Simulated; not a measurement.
Data sheet: SrTe (DFT)

SrTe:
```
SrTe
1.0
    0.00000     3.35301     3.35301
    3.35301     0.00000     3.35301
    3.35301     3.35301     0.00000
Sr Te
1 1
Direct
  0.00000   0.00000   0.00000
  0.50000   0.50000   0.50000
```

Space group Fm-3m (No. 225), rock salt; conventional cell a = b = c = 6.706 Å, α = β = γ = 90.00°.

Method: r²SCAN (plane waves, PAW). Structure relaxed to zero pressure with the same functional. Other levels are named where they apply.

### Cell and energy

| Property | Value |
|---|---|
| Volume per atom | 37.70 Å³ |
| Density | 4.74 g/cm³ |
| Formation energy from the elements (no fitted shifts) | -2.05 eV/atom |

### Electronic structure

| Property | Value |
|---|---|
| Band gap | 2.17 eV (indirect) |
| Valence-band maximum | at Γ |
| Conduction-band minimum | at X (3 equivalent valleys) |
| Smallest direct gap on the standard path | 2.91 eV |
| Electron effective mass | 0.26, 0.26, 1.3 mₑ (principal values) |
| Electron effective mass with spin–orbit coupling | 0.26, 0.26, 1.3 mₑ (principal values) |
| Hole effective mass, band 1 of 3 at the edge | 0.96 along [100], 0.96 along [110], 0.67 along [111] (mₑ) |
| Hole effective mass, band 2 of 3 at the edge | 0.96 along [100], 0.58 along [110], 0.67 along [111] (mₑ) |
| Hole effective mass, band 3 of 3 at the edge | 0.17 along [100], 0.20 along [110], 0.20 along [111] (mₑ) |
| Hole effective mass with spin–orbit coupling, band 1 of 2 at the edge | 0.88 along [100], 0.66 along [110], 0.61 along [111] (mₑ) |
| Hole effective mass with spin–orbit coupling, band 2 of 2 at the edge | 0.21 along [100], 0.23 along [110], 0.24 along [111] (mₑ) |
| HSE06 gap on the r²SCAN cell | 2.49 eV |
| Gap with spin–orbit coupling | 1.90 eV |

### Mechanics

| Item | Result |
|---|---|
| Bulk modulus (Birch–Murnaghan fit) | 34.9 GPa |
| Pressure derivative B′ | 4.2 |
| Elastic constants (relaxed ions, GPa) | C11 = 82.4, C12 = 11.2, C44 = 16.3 |
| Mechanical stability | stable (all eigenvalues of C positive) |
| Hill bulk and shear moduli | 35.0 and 22.5 GPa |
| Young's modulus | 55.5 GPa |
| Poisson's ratio | 0.24 |
| Debye temperature from the elastic constants | 214 K |

### Dielectric response

| Property | Result |
|---|---|
| Electronic dielectric constant ε∞ (DFPT) | 5.31 |
| Static dielectric constant ε0 (ions relaxed, cell fixed) | 10.5 |
| Born charges (a third of the trace) | Sr +2.37, Te -2.37 e |

### Phonons

| Quantity | Result |
|---|---|
| Highest zone-centre frequency (without LO–TO term) | 117 cm⁻¹ |
| Zone-centre stability | no imaginary mode at Γ |

### Charges

| Item | Value |
|---|---|
| Bader charges | Sr +1.50, Te -1.50 e |

Measured values beside these (the calculation is for a static lattice, so differences also hold thermal and zero-point effects unless the basis says static lattice):

```tsv
quantity	measured	r²SCAN	basis and source
a (Å)	6.659	6.706	temperature not stated; as given in S. C. Rakesh Roshan, N. Yedukondalu, Rajmohan Muthaiah et al., ACS Applied Energy Materials (2021), arXiv:2110.13857
B₀ (GPa)	39.5	34.9	temperature not stated; as given in S. C. Rakesh Roshan, N. Yedukondalu, Rajmohan Muthaiah et al., ACS Applied Energy Materials (2021), arXiv:2110.13857
```

Symmetry was held in the r²SCAN relaxation. The references are the lowest solids computed at this level, not always the standard phases. Scalar-relativistic: spin–orbit coupling is off unless named, which matters more the heavier the elements.

Potentials: the later of the program's two PAW sets.
